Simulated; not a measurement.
**BSiHO (triplet): one geometry, many settings at distance O2–Si3 = 2.722 Å**

What do other methods and options give for BSiHO (triplet) at this geometry, and how long do they take?

Program: an electronic-structure code, Gaussian basis. Level of theory: the settings change from run to run. These are calculated values, not measurements.

13 further runs of the same task are left out: 12 that didn't finish, 1 set aside as unsound or not needed.

## 1. The system

The geometry derives from a PBE0/def2-TZVP stationary point (not a proven minimum). One bond is set to the value named and the two fragments are kept rigid.

4 atoms, charge 0, spin multiplicity 3.

Atoms are counted from 1 here; the program's logs count them from 0.

Bond lengths: B1–O2 1.301 Å, B1–H4 1.196 Å. Angles: O2–B1–H4 128.4°.

## 2. MP2 on UHF/6-31G

in.yaml

```yaml
crystal:
  periodic: [false, false, false]
  atoms:
    - {symbol: B, position_ang: [0.000008, -0.298681, 1.121683]}
    - {symbol: O, position_ang: [-0.000022, -0.180697, -0.174209]}
    - {symbol: Si, position_ang: [0.000013, -0.087649, -2.894619]}
    - {symbol: H, position_ang: [0.000000, 0.567026, 1.947146]}
basis:
  gaussian: {orbitals: 6-31G}
magnetization: {spin_polarized: true, initial_magnetization: 2}
correlation: {method: mp2, electrons: valence}
output: {forces: true}
```

On the command line:

```sh
> dft run in.yaml --threads 1 --pin off --events-out ev --progress --plain --max-ram 2393MiB
```

The program printed:

```text
Functional definition: HF
  name "HF"
  cite "Fock, Z. Phys. 61, 126 (1930) doi:10.1007/BF01340294"
  parent pbe
  exchange = exact_x
  correlation = 0
373 factors; integrals over basis functions are off by at most 2.6e-4 eV
mean field evaluation 1: about -10578.2808 eV, gradient 2.7e1 eV
mean field evaluation 2: about -10578.2845 eV, gradient 2.7e1 eV
mean field evaluation 4: about -10582.4133 eV, gradient 3.0e0 eV
mean field evaluation 8: about -10582.6846 eV, gradient 2.5e-1 eV
mean field evaluation 16: about -10582.7027 eV, gradient 4.9e-2 eV
mean field evaluation 32: about -10582.7234 eV, gradient 8.6e-2 eV
mean field evaluation 64: about -10582.0470 eV, gradient 4.5e-1 eV
mean field evaluation 96: about -10582.6112 eV, gradient 1.2e0 eV
mean field evaluation 128: about -10582.7132 eV, gradient 5.2e-1 eV
mean field -10582.72429830 eV, -388.9079447345 hartree, gradient 1.6e-6 eV, S^2 2.225755; 14 other end points of the search recorded, 0 dependent functions left out
7 core orbitals not correlated: weight in the atoms' cores, before any rotation towards them, 1.000 or more for the frozen orbitals, at most 0.000 for the correlated occupied ones
reference -10582.72429830 eV, -388.9079447345 hartree; 8, 6 occupied and 18, 20 virtual orbitals, 373 factors
second order -5.67480375 eV of doubles, -0.00000000 eV of singles
the calculation of the forces begins
Total energy: -10588.39910205 eV, -389.1164899258 hartree
Atom 0 at     0.000008    -0.298681     1.121683 Å, force    -0.000774    11.287842   -21.898699 eV/Å
Atom 1 at    -0.000022    -0.180697    -0.174209 Å, force     0.000580    -6.964683    17.188256 eV/Å
Atom 2 at     0.000013    -0.087649    -2.894619 Å, force    -0.000010    -0.040844     0.689163 eV/Å
Atom 3 at     0.000000     0.567026     1.947146 Å, force     0.000204    -4.282316     4.021279 eV/Å
Dipole moment:     0.000044    -0.523246     2.217959 e Å
```

Wall time 5 s (1 thread of Intel Xeon at 2.50GHz, shared host).

From the report: ⟨S²⟩ of the determinant 2.226 (pure triplet: 2.00).

## 3. MP2 on UHF/def2-SVP

Edit in.yaml of step 2 so:

```diff
@@ -8,5 +8,6 @@
 basis:
-  gaussian: {orbitals: 6-31G}
+  gaussian: {orbitals: def2-SVP, fitting: {mean_field: def2-universal-jkfit}}
 magnetization: {spin_polarized: true, initial_magnetization: 2}
-correlation: {method: mp2, electrons: valence}
-output: {forces: true}
+correlation: {method: mp2, electrons: outside_noble_gas}
+accuracy: high
+scf: {lower_state_search: light}
```

Launched as before.

The program printed, shortened:

```text
Functional definition: HF
  name "HF"
  cite "Fock, Z. Phys. 61, 126 (1930) doi:10.1007/BF01340294"
  parent pbe
[...]
298 factors; integrals over basis functions are off by at most 2.7e-1 eV
[...]
mean field -10579.59073612 eV, -388.7927884481 hartree, gradient 3.1e-8 eV, S^2 2.065545; 9 other end points of the search recorded, 0 dependent functions left out
7 core orbitals not correlated: weight in the atoms' cores, before any rotation towards them, 1.000 or more for the frozen orbitals, at most 0.000 for the correlated occupied ones
reference -10579.59073612 eV, -388.7927884481 hartree; 8, 6 occupied and 36, 38 virtual orbitals, 298 factors
second order -8.88205344 eV of doubles, -0.00000000 eV of singles
Total energy: -10588.47278955 eV, -389.1191978914 hartree
```

Run time: 6 s. Hardware: 1 thread of Intel Xeon at 2.50GHz, shared host.

From the report: ⟨S²⟩ of the determinant 2.066 (pure triplet: 2.00).

## 4. CCSD(T)/cc-pVDZ

in.yaml

```yaml
crystal:
  periodic: [false, false, false]
  atoms:
    - {symbol: B, position_ang: [0.000008, -0.298681, 1.121683]}
    - {symbol: O, position_ang: [-0.000022, -0.180697, -0.174209]}
    - {symbol: Si, position_ang: [0.000013, -0.087649, -2.894619]}
    - {symbol: H, position_ang: [0.000000, 0.567026, 1.947146]}
basis:
  gaussian: {orbitals: cc-pVDZ, fitting: {mean_field: def2-universal-jkfit}}
magnetization: {spin_polarized: false, initial_magnetization: 2}
hamiltonian: {xc: {name: r2SCAN}}
correlation: {method: ccsd_t, electrons: valence, diis_vectors: 1}
accuracy: high
```

Launched as before.

The program printed, shortened:

```text
Functional definition: r2SCAN
  name "r2SCAN"
  cite "Furness, Kaplan, Ning, Perdew & Sun, J. Phys. Chem. Lett. 11, 8208 (2020) doi:10.1021/acs.jpclett.0c02405"
  cite "Furness, Kaplan, Ning, Perdew & Sun, J. Phys. Chem. Lett. 11, 9248 (2020) doi:10.1021/acs.jpclett.0c03077"
  parent r2scan
[...]
298 factors; integrals over basis functions are off by at most 2.7e-1 eV
[...]
mean field -10611.56171062 eV, -389.9677000905 hartree, gradient 1.9e-8 eV, S^2 2.000000; 8 other end points of the search recorded, 0 dependent functions left out
[...]
7 core orbitals not correlated: weight in the atoms' cores, before any rotation towards them, 1.000 or more for the frozen orbitals, at most 0.000 for the correlated occupied ones
reference -10583.78203650 eV, -388.9468158962 hartree; 8, 6 occupied and 36, 38 virtual orbitals, 298 factors
second order -9.78331292 eV of doubles, -0.52057114 eV of singles
cycle   1  -9.47110350 eV  change    8.1e-1 eV  update   1.8e-1
[...]
cycle 141  -10.31232052 eV  change   8.9e-10 eV  update   1.7e-9
perturbative correction -0.45234640 eV, -0.0166234237 hartree
Total energy: -10594.54670342 eV, -389.3424101089 hartree
```

It took 49 s on 1 thread of Intel Xeon at 2.50GHz, shared host.

From the report: correlation -10.7647 eV; T1 0.045; largest double amplitude 0.09. The orbitals are Kohn-Sham ones, so correlation energy and T1 don't compare with those on Hartree-Fock orbitals.

## 5. HF/def2-SVP

in.yaml

```yaml
crystal:
  periodic: [false, false, false]
  atoms:
    - {symbol: B, position_ang: [0.000008, -0.298681, 1.121683]}
    - {symbol: O, position_ang: [-0.000022, -0.180697, -0.174209]}
    - {symbol: Si, position_ang: [0.000013, -0.087649, -2.894619]}
    - {symbol: H, position_ang: [0.000000, 0.567026, 1.947146]}
basis:
  gaussian: {orbitals: def2-SVP}
magnetization: {spin_polarized: true, initial_magnetization: 2}
hamiltonian: {xc: hf}
output: {orbitals: {seedname: orbitals}}
```

Same command.

The program printed, shortened:

```text
Functional definition: HF
  name "HF"
  cite "Fock, Z. Phys. 61, 126 (1930) doi:10.1007/BF01340294"
  parent pbe
[...]
491 factors; integrals over basis functions are off by at most 9.6e-4 eV
[...]
mean field -10579.59330126 eV, -388.7928827155 hartree, gradient 7.3e-6 eV, S^2 2.065203; 3 other end points of the search recorded, 0 dependent functions left out
reference -10579.59330126 eV, -388.7928827155 hartree; 15, 13 occupied and 36, 38 virtual orbitals, 491 factors
Total energy: -10579.59330126 eV, -388.7928827155 hartree
```

It took 6 s on 1 thread of Intel Xeon at 2.50GHz, shared host.

From the report: ⟨S²⟩ of the determinant 2.065 (pure triplet: 2.00).

## 6. MP2 on ROHF/6-31G

Edit in.yaml of step 5 so:

```diff
@@ -8,5 +8,5 @@
 basis:
-  gaussian: {orbitals: def2-SVP}
-magnetization: {spin_polarized: true, initial_magnetization: 2}
-hamiltonian: {xc: hf}
-output: {orbitals: {seedname: orbitals}}
+  gaussian: {orbitals: 6-31G}
+magnetization: {spin_polarized: false, initial_magnetization: 2}
+correlation: {method: mp2, electrons: outside_noble_gas}
+output: {forces: true}
```

The command is unchanged.

The program printed, shortened:

```text
Functional definition: HF
  name "HF"
  cite "Fock, Z. Phys. 61, 126 (1930) doi:10.1007/BF01340294"
  parent pbe
[...]
373 factors; integrals over basis functions are off by at most 2.6e-4 eV
[...]
mean field -10582.68785309 eV, -388.9066053975 hartree, gradient 1.8e-6 eV, S^2 2.000000; 6 other end points of the search recorded, 0 dependent functions left out
[...]
7 core orbitals not correlated: weight in the atoms' cores, before any rotation towards them, 1.000 or more for the frozen orbitals, at most 0.000 for the correlated occupied ones
reference -10582.68785309 eV, -388.9066053975 hartree; 8, 6 occupied and 18, 20 virtual orbitals, 373 factors
second order -6.17203655 eV of doubles, -0.00765759 eV of singles
[...]
Total energy: -10588.86754723 eV, -389.1337049686 hartree
Atom 0 at     0.000008    -0.298681     1.121683 Å, force    -0.000161     2.884712    -3.796619 eV/Å
Atom 1 at    -0.000022    -0.180697    -0.174209 Å, force     0.000112    -1.585283     2.765810 eV/Å
Atom 2 at     0.000013    -0.087649    -2.894619 Å, force    -0.000003    -0.020831     0.207915 eV/Å
Atom 3 at     0.000000     0.567026     1.947146 Å, force     0.000052    -1.278598     0.822894 eV/Å
Dipole moment:     0.000009    -0.045349     0.751564 e Å
```

It took 4.3 s on 1 thread of Intel Xeon at 2.50GHz, shared host.

## 7. The runs in one table

Where basis and cores are those of an earlier UCCSDT(Q)/cc-pVDZ run (-10594.6675 eV), and the state is the same kind, the miss against it is given.

| level | correlated | functions | energy (eV) | from UCCSDT(Q) (meV) | time |
| --- | --- | --- | --- | --- | --- |
| MP2 on UHF/6-31G | valence | 33 | -10588.3991 |  | 5 s |
| MP2 on UHF/def2-SVP | outside noble gas | 51 | -10588.4728 |  | 6 s |
| CCSD(T)/cc-pVDZ (on r2SCAN orbitals) | valence | 51 | -10594.5467 | 120.7 | 49 s |
| HF/def2-SVP |  | 51 | -10579.5933 |  | 6 s |
| MP2 on ROHF/6-31G | outside noble gas | 33 | -10588.8675 |  | 4.3 s |

## 8. What came out

```
quantity                                       value
    runs                                           5
quickest                    MP2 on ROHF/6-31G, 4.3 s
 slowest  CCSD(T)/cc-pVDZ (on r2SCAN orbitals), 49 s
```

In words: Total energies in different bases, with other cores or another treatment of relativity can't be set against each other. CCSD(T)/cc-pVDZ (on r2SCAN orbitals) took 11 times as long as MP2 on ROHF/6-31G; the jobs differ in more than the method. Cores frozen from Kohn-Sham orbitals shift the total energy.
